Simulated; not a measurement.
**Al2NH+ (doublet): one geometry, many settings**

Aim: run Al2NH+ (doublet) at one geometry under a spread of methods and options, and see what each costs and gives.

Computed with an electronic-structure code, Gaussian basis. Level: the settings change from run to run.

18 further runs of the same task are left out: 11 that didn't finish, 7 set aside as unsound or not needed.

### Step 1. What is computed

The geometry is a PBE0/def2-TZVP stationary point (not a proven minimum) of the parent state, kept for this charge and spin.

4 atoms, charge 1, spin multiplicity 2.

Atoms are counted from 1 here; the program's logs count them from 0.

Bond lengths: Al2–N3 1.637 Å, N3–H4 1.000 Å. Angles: Al2–N3–H4 180.0°.

### Step 2. CISD/6-31G

Contents of in.yaml:

```yaml
crystal:
  periodic: [false, false, false]
  atoms:
    - {symbol: Al, position_ang: [0.000000, 0.000000, -3.130600]}
    - {symbol: Al, position_ang: [0.000000, 0.000000, -0.381202]}
    - {symbol: N, position_ang: [0.000000, 0.000000, 1.255893]}
    - {symbol: H, position_ang: [0.000000, 0.000000, 2.255908]}
basis:
  gaussian: {orbitals: 6-31G}
total_charge: 1
magnetization: {spin_polarized: false, initial_magnetization: 1}
correlation: {active_space: {ras: {orbitals: [5, 1, 20], electrons: 11, max_holes: 2, max_particles: 2}, fixed_orbitals: true}}
output: {forces: true}
```

Run with:

```sh
$ dft run in.yaml --threads 1 --pin off --events-out ev --progress --plain --max-ram 2393MiB
```

Output:

```text
Functional definition: HF
  name "HF"
  cite "Fock, Z. Phys. 61, 126 (1930) doi:10.1007/BF01340294"
  parent pbe
  exchange = exact_x
  correlation = 0
440 factors; integrals over basis functions are off by at most 2.3e-4 eV
mean field evaluation 1: about -14634.4779 eV, gradient 7.5e1 eV
mean field evaluation 2: about -14634.4839 eV, gradient 7.5e1 eV
mean field evaluation 4: about -14641.4229 eV, gradient 4.6e1 eV
mean field evaluation 8: about -14653.8106 eV, gradient 1.9e0 eV
mean field evaluation 16: about -14634.4779 eV, gradient 7.5e1 eV
mean field evaluation 32: about -14651.9293 eV, gradient 2.4e-1 eV
mean field evaluation 64: about -14649.1786 eV, gradient 1.9e-3 eV
mean field evaluation 96: about -14646.8321 eV, gradient 9.6e0 eV
mean field evaluation 128: about -14651.9241 eV, gradient 2.0e-1 eV
mean field -14653.83112313 eV, -538.5183610516 hartree, gradient 1.9e-6 eV, S^2 0.750000; 7 other end points of the search recorded, 0 dependent functions left out
reference -14653.83112313 eV, -538.5183610516 hartree; 17, 16 occupied and 20, 21 virtual orbitals, 440 factors
state -14657.87929234 eV, -538.6671285262 hartree
the calculation of the forces begins
Total energy: -14657.87929234 eV, -538.6671285262 hartree
Atom 0 at     0.000000     0.000000    -3.130600 Å, force    -0.000000    -0.000000    -1.355153 eV/Å
Atom 1 at     0.000000     0.000000    -0.381202 Å, force     0.000000     0.000000    -4.040087 eV/Å
Atom 2 at     0.000000     0.000000     1.255893 Å, force    -0.000000     0.000000     4.851580 eV/Å
Atom 3 at     0.000000     0.000000     2.255908 Å, force     0.000000    -0.000000     0.543659 eV/Å
Dipole moment:    -0.000000     0.000000    -0.456680 e Å
```

Wall time 9 s (1 thread of Intel Xeon at 2.50GHz, shared host).

From the report: 8,266 determinants.

### Step 3. BCCD(T)/6-31G

Changes to in.yaml since step 2:

```diff
@@ -11,3 +11,4 @@
 magnetization: {spin_polarized: false, initial_magnetization: 1}
-correlation: {active_space: {ras: {orbitals: [5, 1, 20], electrons: 11, max_holes: 2, max_particles: 2}, fixed_orbitals: true}}
-output: {forces: true}
+hamiltonian: {xc: {name: B3LYP}}
+correlation: {method: bccd_t, electrons: outside_noble_gas}
+scf: {lower_state_search: full}
```

Launched as before.

Output (excerpt; [...] marks lines left out):

```text
Functional definition: B3LYP
  name "B3LYP"
  cite "Stephens, Devlin, Chabalowski & Frisch, J. Phys. Chem. 98, 11623 (1994) doi:10.1021/j100096a001"
  cite "Becke, Phys. Rev. A 38, 3098 (1988) doi:10.1103/PhysRevA.38.3098"
  cite "Lee, Yang & Parr, Phys. Rev. B 37, 785 (1988) doi:10.1103/PhysRevB.37.785"
  cite "Vosko, Wilk & Nusair, Can. J. Phys. 58, 1200 (1980) doi:10.1139/p80-159"
[...]
440 factors; integrals over basis functions are off by at most 2.3e-4 eV
[...]
mean field -14690.09005245 eV, -539.8508521270 hartree, gradient 1.7e-6 eV, S^2 0.750000; 15 other end points of the search recorded, 0 dependent functions left out
[...]
11 core orbitals not correlated: weight in the atoms' cores, before any rotation towards them, 1.000 or more for the frozen orbitals, at most 0.000 for the correlated occupied ones
reference -14653.49945010 eV, -538.5061722923 hartree; 6, 5 occupied and 20, 21 virtual orbitals, 440 factors
second order -3.79193482 eV of doubles, -0.20571439 eV of singles
cycle   1  -4.32005450 eV  change   -3.3e-1 eV  update   9.8e-2
[...]
cycle  14  -4.68559336 eV  change   -1.1e-5 eV  update   4.2e-6
perturbative correction -0.10181852 eV, -0.0037417615 hartree
Total energy: -14658.28686198 eV, -538.6821064339 hartree
```

Run time: 31 s. Hardware: 1 thread of Intel Xeon at 2.50GHz, shared host.

From the report: correlation -4.7874 eV; largest double amplitude 0.08.

### Step 4. MP2 on ROHF/cc-pVDZ

Changes to in.yaml since step 3:

```diff
@@ -8,7 +8,6 @@
 basis:
-  gaussian: {orbitals: 6-31G}
+  gaussian: {orbitals: cc-pVDZ}
 total_charge: 1
 magnetization: {spin_polarized: false, initial_magnetization: 1}
-hamiltonian: {xc: {name: B3LYP}}
-correlation: {method: bccd_t, electrons: outside_noble_gas}
-scf: {lower_state_search: full}
+correlation: {method: mp2, electrons: outside_noble_gas}
+accuracy: high
```

Launched as before.

Output (excerpt; [...] marks lines left out):

```text
Functional definition: HF
  name "HF"
  cite "Fock, Z. Phys. 61, 126 (1930) doi:10.1007/BF01340294"
  parent pbe
[...]
1094 factors; integrals over basis functions are off by at most 3.4e-9 eV
[...]
mean field -14655.62839766 eV, -538.5844096721 hartree, gradient 1.7e-8 eV, S^2 0.750000; 7 other end points of the search recorded, 0 dependent functions left out
[...]
11 core orbitals not correlated: weight in the atoms' cores, before any rotation towards them, 1.000 or more for the frozen orbitals, at most 0.000 for the correlated occupied ones
reference -14655.62839766 eV, -538.5844096721 hartree; 6, 5 occupied and 38, 39 virtual orbitals, 1094 factors
second order -5.69785559 eV of doubles, -0.06364823 eV of singles
Total energy: -14661.38990148 eV, -538.7961410323 hartree
```

It took 30 s on 1 thread of Intel Xeon at 2.50GHz, shared host.

### Step 5. BCCD on UHF/6-31G

Changes to in.yaml since step 4:

```diff
@@ -8,6 +8,5 @@
 basis:
-  gaussian: {orbitals: cc-pVDZ}
+  gaussian: {orbitals: 6-31G, point_charges: [{charge: -0.50, position_ang: [4.937, -0.211, -0.118]}]}
 total_charge: 1
-magnetization: {spin_polarized: false, initial_magnetization: 1}
-correlation: {method: mp2, electrons: outside_noble_gas}
-accuracy: high
+magnetization: {spin_polarized: true, initial_magnetization: 1}
+correlation: {method: bccd, electrons: outside_noble_gas, diis_vectors: 4}
```

Launched as before.

Output (excerpt; [...] marks lines left out):

```text
Functional definition: HF
  name "HF"
  cite "Fock, Z. Phys. 61, 126 (1930) doi:10.1007/BF01340294"
  parent pbe
[...]
440 factors; integrals over basis functions are off by at most 2.3e-4 eV
[...]
mean field -14655.27328850 eV, -538.5713596513 hartree, gradient 8.0e-6 eV, S^2 0.795592; 26 other end points of the search recorded, 0 dependent functions left out
determinant -14655.27328850 eV, -538.5713596513 hartree, with singles and doubles -14659.64936190 eV, -538.7321773828 hartree
determinant -14655.23593835 eV, -538.5699870587 hartree, with singles and doubles -14659.61107015 eV, -538.7307701867 hartree
determinant -14653.97269831 eV, -538.5235638436 hartree, with singles and doubles -14658.83025158 eV, -538.7020756336 hartree
determinant -14653.85949298 eV, -538.5194036242 hartree, with singles and doubles -14658.91982109 eV, -538.7053672523 hartree
[...]
determinant -14652.99491252 eV, -538.4876308783 hartree, with singles and doubles -14657.11056479 eV, -538.6388783098 hartree
determinant -14652.96026352 eV, -538.4863575513 hartree, with singles and doubles -14657.07026458 eV, -538.6373973043 hartree
determinant -14655.27328850 eV, -538.5713596513 hartree, with singles and doubles -14659.65403515 eV, -538.7323491212 hartree
determinant -14655.23593835 eV, -538.5699870587 hartree, with singles and doubles -14659.61418582 eV, -538.7308846855 hartree
11 core orbitals not correlated: weight in the atoms' cores, before any rotation towards them, 1.000 or more for the frozen orbitals, at most 0.000 for the correlated occupied ones
reference -14655.27328850 eV, -538.5713596513 hartree; 6, 5 occupied and 20, 21 virtual orbitals, 440 factors
second order -3.48690818 eV of doubles, -0.00000000 eV of singles
cycle   1  -4.37390076 eV  change    6.8e-3 eV  update   1.2e-2
[...]
cycle  16  -4.36701274 eV  change    5.4e-6 eV  update   1.3e-5
Total energy: -14659.64030124 eV, -538.7318444095 hartree
```

Run time: 29 s. Hardware: 1 thread of Intel Xeon at 2.50GHz, shared host.

From the report: ⟨S²⟩ of the determinant 0.796 (pure doublet: 0.75); correlation -4.3670 eV; largest double amplitude 0.08.

### Step 6. CCSD on UHF/6-31++G**

Changes to in.yaml since step 5:

```diff
@@ -8,5 +8,5 @@
 basis:
-  gaussian: {orbitals: 6-31G, point_charges: [{charge: -0.50, position_ang: [4.937, -0.211, -0.118]}]}
+  gaussian: {orbitals: "6-31++G**"}
 total_charge: 1
 magnetization: {spin_polarized: true, initial_magnetization: 1}
-correlation: {method: bccd, electrons: outside_noble_gas, diis_vectors: 4}
+correlation: {method: ccsd, electrons: outside_noble_gas}
```

Launched as before.

Output (excerpt; [...] marks lines left out):

```text
Functional definition: HF
  name "HF"
  cite "Fock, Z. Phys. 61, 126 (1930) doi:10.1007/BF01340294"
  parent pbe
[...]
595 factors; integrals over basis functions are off by at most 7.3e-4 eV
[...]
mean field -14655.05558692 eV, -538.5633592660 hartree, gradient 4.8e-6 eV, S^2 0.907383; 25 other end points of the search recorded, 0 dependent functions left out
determinant -14655.05558692 eV, -538.5633592660 hartree, with singles and doubles -14661.81476555 eV, -538.8117544989 hartree
determinant -14653.79695355 eV, -538.5171053427 hartree, with singles and doubles -14660.27394697 eV, -538.7551304604 hartree
determinant -14653.67639249 eV, -538.5126748053 hartree, with singles and doubles -14659.70629337 eV, -538.7342695756 hartree
determinant -14653.48395156 eV, -538.5056027315 hartree, with singles and doubles -14660.76379238 eV, -538.7731319474 hartree
[...]
determinant -14655.05558692 eV, -538.5633592660 hartree, with singles and doubles -14661.82264792 eV, -538.8120441709 hartree
determinant -14655.05031351 eV, -538.5631654718 hartree, with singles and doubles -14661.82401409 eV, -538.8120943764 hartree
determinant -14655.04738240 eV, -538.5630577554 hartree, with singles and doubles -14661.83062529 eV, -538.8123373336 hartree
determinant -14655.04738240 eV, -538.5630577554 hartree, with singles and doubles -14661.82539874 eV, -538.8121452614 hartree
11 core orbitals not correlated: weight in the atoms' cores, before any rotation towards them, 1.000 or more for the frozen orbitals, at most 0.000 for the correlated occupied ones
reference -14655.04738240 eV, -538.5630577554 hartree; 6, 5 occupied and 54, 55 virtual orbitals, 595 factors
second order -5.74181956 eV of doubles, -0.00000000 eV of singles
cycle   1  -6.77801629 eV  change    4.5e-8 eV  update   3.0e-6
Total energy: -14661.82539869 eV, -538.8121452598 hartree
```

Wall time 1.8 min (1 thread of Intel Xeon at 2.50GHz, shared host); peak memory 0.26 GiB.

From the report: ⟨S²⟩ of the determinant 0.761 (pure doublet: 0.75); correlation -6.7780 eV; T1 0.018; largest double amplitude 0.08.

### Step 7. CCSD(T) on UHF/6-31G*

Changes to in.yaml since step 6:

```diff
@@ -8,5 +8,5 @@
 basis:
-  gaussian: {orbitals: "6-31++G**"}
+  gaussian: {orbitals: "6-31G*"}
 total_charge: 1
 magnetization: {spin_polarized: true, initial_magnetization: 1}
-correlation: {method: ccsd, electrons: outside_noble_gas}
+correlation: {method: ccsd_t, electrons: valence}
```

The command is unchanged.

Output (excerpt; [...] marks lines left out):

```text
Functional definition: HF
  name "HF"
  cite "Fock, Z. Phys. 61, 126 (1930) doi:10.1007/BF01340294"
  parent pbe
[...]
498 factors; integrals over basis functions are off by at most 7.9e-4 eV
[...]
mean field -14654.84768578 eV, -538.5557190399 hartree, gradient 2.3e-6 eV, S^2 0.891777; 24 other end points of the search recorded, 0 dependent functions left out
determinant -14654.84768578 eV, -538.5557190399 hartree, with singles and doubles -14661.40598844 eV, -538.7967322173 hartree
determinant -14653.57508177 eV, -538.5089517051 hartree, with singles and doubles -14659.85425695 eV, -538.7397071368 hartree
determinant -14653.45380677 eV, -538.5044949312 hartree, with singles and doubles -14659.28170117 eV, -538.7186661001 hartree
determinant -14653.29118732 eV, -538.4985187766 hartree, with singles and doubles -14660.35880795 eV, -538.7582490440 hartree
[...]
determinant -14654.84768578 eV, -538.5557190399 hartree, with singles and doubles -14661.41284951 eV, -538.7969843568 hartree
determinant -14654.84316671 eV, -538.5555529670 hartree, with singles and doubles -14661.41410533 eV, -538.7970305076 hartree
determinant -14654.84106238 eV, -538.5554756345 hartree, with singles and doubles -14661.41419556 eV, -538.7970338234 hartree
determinant -14654.84106238 eV, -538.5554756345 hartree, with singles and doubles -14661.41525427 eV, -538.7970727301 hartree
11 core orbitals not correlated: weight in the atoms' cores, before any rotation towards them, 1.000 or more for the frozen orbitals, at most 0.000 for the correlated occupied ones
reference -14654.84106238 eV, -538.5554756345 hartree; 6, 5 occupied and 38, 39 virtual orbitals, 498 factors
second order -5.53771357 eV of doubles, -0.00000000 eV of singles
cycle   1  -6.57419111 eV  change    7.8e-7 eV  update   2.2e-6
perturbative correction -0.15693528 eV, -0.0057672652 hartree
Total energy: -14661.57218877 eV, -538.8028399667 hartree
```

Run time: 61 s. Hardware: 1 thread of Intel Xeon at 2.50GHz, shared host.

From the report: ⟨S²⟩ of the determinant 0.761 (pure doublet: 0.75); correlation -6.7311 eV; T1 0.019; largest double amplitude 0.08.

### Step 8. BCCD on UHF/6-31G

Changes to in.yaml since step 7:

```diff
@@ -8,5 +8,7 @@
 basis:
-  gaussian: {orbitals: "6-31G*"}
+  gaussian: {orbitals: 6-31G}
 total_charge: 1
 magnetization: {spin_polarized: true, initial_magnetization: 1}
-correlation: {method: ccsd_t, electrons: valence}
+correlation: {method: bccd, electrons: outside_noble_gas}
+accuracy: high
+output: {forces: true}
```

The command is unchanged.

Output (excerpt; [...] marks lines left out):

```text
Functional definition: HF
  name "HF"
  cite "Fock, Z. Phys. 61, 126 (1930) doi:10.1007/BF01340294"
  parent pbe
[...]
793 factors; integrals over basis functions are off by at most 3.7e-9 eV
[...]
mean field -14653.88374457 eV, -538.5202948537 hartree, gradient 4.9e-8 eV, S^2 0.811895; 27 other end points of the search recorded, 0 dependent functions left out
determinant -14653.88374457 eV, -538.5202948537 hartree, with singles and doubles -14658.27928975 eV, -538.6818281598 hartree
determinant -14652.66500842 eV, -538.4755071262 hartree, with singles and doubles -14657.58864874 eV, -538.6564475709 hartree
determinant -14652.59668811 eV, -538.4729964014 hartree, with singles and doubles -14657.65162601 eV, -538.6587619429 hartree
determinant -14652.40661538 eV, -538.4660113571 hartree, with singles and doubles -14656.11283520 eV, -538.6022124236 hartree
[...]
11 core orbitals not correlated: weight in the atoms' cores, before any rotation towards them, 1.000 or more for the frozen orbitals, at most 0.000 for the correlated occupied ones
reference -14653.88374457 eV, -538.5202948537 hartree; 6, 5 occupied and 20, 21 virtual orbitals, 793 factors
second order -3.49034709 eV of doubles, -0.00000000 eV of singles
cycle   1  -4.39482232 eV  change    7.2e-4 eV  update   1.4e-2
[...]
cycle  41  -4.38784039 eV  change   7.6e-11 eV  update  8.4e-10
[...]
Total energy: -14658.27158496 eV, -538.6815450139 hartree
Atom 0 at     0.000000     0.000000    -3.130600 Å, force    -0.000000     0.000000    -1.346044 eV/Å
Atom 1 at     0.000000     0.000000    -0.381202 Å, force     0.000000     0.000022    -4.172251 eV/Å
Atom 2 at     0.000000     0.000000     1.255893 Å, force    -0.000000    -0.000060     4.776210 eV/Å
Atom 3 at     0.000000     0.000000     2.255908 Å, force     0.000000     0.000037     0.742085 eV/Å
Dipole moment:    -0.000000    -0.000007    -0.486438 e Å
```

Wall time 49 s (1 thread of Intel Xeon at 2.50GHz, shared host).

From the report: ⟨S²⟩ of the determinant 0.812 (pure doublet: 0.75); correlation -4.3878 eV; largest double amplitude 0.08.

### Step 9. BCCD(T)/def2-SVP

Changes to in.yaml since step 8:

```diff
@@ -8,7 +8,6 @@
 basis:
-  gaussian: {orbitals: 6-31G}
+  gaussian: {orbitals: def2-SVP, point_charges: [{charge: -0.50, position_ang: [4.288, -0.400, 0.589]}]}
 total_charge: 1
 magnetization: {spin_polarized: true, initial_magnetization: 1}
-correlation: {method: bccd, electrons: outside_noble_gas}
-accuracy: high
-output: {forces: true}
+hamiltonian: {xc: {name: B3LYP}}
+correlation: {method: bccd_t, electrons: valence}
```

Same command.

Output (excerpt; [...] marks lines left out):

```text
Functional definition: B3LYP
  name "B3LYP"
  cite "Stephens, Devlin, Chabalowski & Frisch, J. Phys. Chem. 98, 11623 (1994) doi:10.1021/j100096a001"
  cite "Becke, Phys. Rev. A 38, 3098 (1988) doi:10.1103/PhysRevA.38.3098"
  cite "Lee, Yang & Parr, Phys. Rev. B 37, 785 (1988) doi:10.1103/PhysRevB.37.785"
  cite "Vosko, Wilk & Nusair, Can. J. Phys. 58, 1200 (1980) doi:10.1139/p80-159"
[...]
511 factors; integrals over basis functions are off by at most 8.8e-4 eV
[...]
mean field -14687.78400349 eV, -539.7661063907 hartree, gradient 6.5e-8 eV, S^2 0.754984; 7 other end points of the search recorded, 0 dependent functions left out
11 core orbitals not correlated: weight in the atoms' cores, before any rotation towards them, 1.000 or more for the frozen orbitals, at most 0.000 for the correlated occupied ones
reference -14651.23155555 eV, -538.4228287051 hartree; 6, 5 occupied and 38, 39 virtual orbitals, 511 factors
second order -5.89513351 eV of doubles, -0.21045564 eV of singles
cycle   1  -6.56137551 eV  change   -4.6e-1 eV  update   8.8e-2
[...]
cycle  17  -6.90384888 eV  change    6.4e-8 eV  update   9.7e-6
perturbative correction -0.18151136 eV, -0.0066704195 hartree
Total energy: -14658.31691579 eV, -538.6832108913 hartree
```

Run time: 22 s. Hardware: 1 thread of Intel Xeon at 2.50GHz, shared host.

From the report: ⟨S²⟩ of the determinant 0.755 (pure doublet: 0.75); correlation -7.0854 eV; largest double amplitude 0.08.

### Step 10. CISD/aug-cc-pVDZ

Contents of in.yaml:

```yaml
crystal:
  periodic: [false, false, false]
  atoms:
    - {symbol: Al, position_ang: [0.000000, 0.000000, -3.130600]}
    - {symbol: Al, position_ang: [0.000000, 0.000000, -0.381202]}
    - {symbol: N, position_ang: [0.000000, 0.000000, 1.255893]}
    - {symbol: H, position_ang: [0.000000, 0.000000, 2.255908]}
basis:
  gaussian: {orbitals: aug-cc-pVDZ}
total_charge: 1
magnetization: {spin_polarized: false, initial_magnetization: 1}
correlation: {active_space: {ras: {orbitals: [5, 1, 69], electrons: 11, max_holes: 2, max_particles: 2}, fixed_orbitals: true}}
scf: {lower_state_search: off}
```

The command is unchanged.

Output (excerpt; [...] marks lines left out):

```text
Functional definition: HF
  name "HF"
  cite "Fock, Z. Phys. 61, 126 (1930) doi:10.1007/BF01340294"
  parent pbe
[...]
859 factors; integrals over basis functions are off by at most 1.3e-3 eV
[...]
mean field -14655.75865471 eV, -538.5891965305 hartree, gradient 3.5e-6 eV, S^2 0.750000; 0 other end points of the search recorded, 0 dependent functions left out
reference -14655.75865471 eV, -538.5891965305 hartree; 17, 16 occupied and 69, 70 virtual orbitals, 859 factors
state -14662.10798039 eV, -538.8225299457 hartree
Total energy: -14662.10798039 eV, -538.8225299457 hartree
Checks for a lower state left out: stability, starts, cluster_reference, orbital_swaps, neighbouring_geometries, increment
```

Run time: 36 s. Hardware: 1 thread of Intel Xeon at 2.50GHz, shared host; peak memory 0.26 GiB.

From the report: 88,574 determinants.

### Step 11. All runs side by side

Where basis and cores are those of an earlier UCCSDT(Q)/cc-pVDZ run (-14662.6799 eV), and the state is the same kind, the miss against it is given.

```
                                                      level         correlated  functions  energy (eV)  from UCCSDT(Q) (meV)     time
                                                 CISD/6-31G            valence         37  -14657.8793                            9 s
                          BCCD(T)/6-31G (on B3LYP orbitals)  outside noble gas         37  -14658.2869                           31 s
                                        MP2 on ROHF/cc-pVDZ  outside noble gas         55  -14661.3899                1290.0     30 s
                  BCCD on UHF/6-31G (beside a point charge)  outside noble gas         37  -14659.6403                           29 s
                                      CCSD on UHF/6-31++G**  outside noble gas         71  -14661.8254                        1.8 min
                                      CCSD(T) on UHF/6-31G*            valence         55  -14661.5722                           61 s
                                          BCCD on UHF/6-31G  outside noble gas         37  -14658.2716                           49 s
BCCD(T)/def2-SVP (beside a point charge, on B3LYP orbitals)            valence         55  -14658.3169                           22 s
                                           CISD/aug-cc-pVDZ  outside noble gas         86  -14662.1080                           36 s
```

### Step 12. Results

| quantity | value |
| --- | --- |
| runs | 9 |
| quickest | CISD/6-31G, 9 s |
| slowest | CCSD on UHF/6-31++G**, 1.8 min |

In words: Total energies in different bases, with other cores or another treatment of relativity can't be set against each other. CCSD on UHF/6-31++G** took 12 times as long as CISD/6-31G; the jobs differ in more than the method.
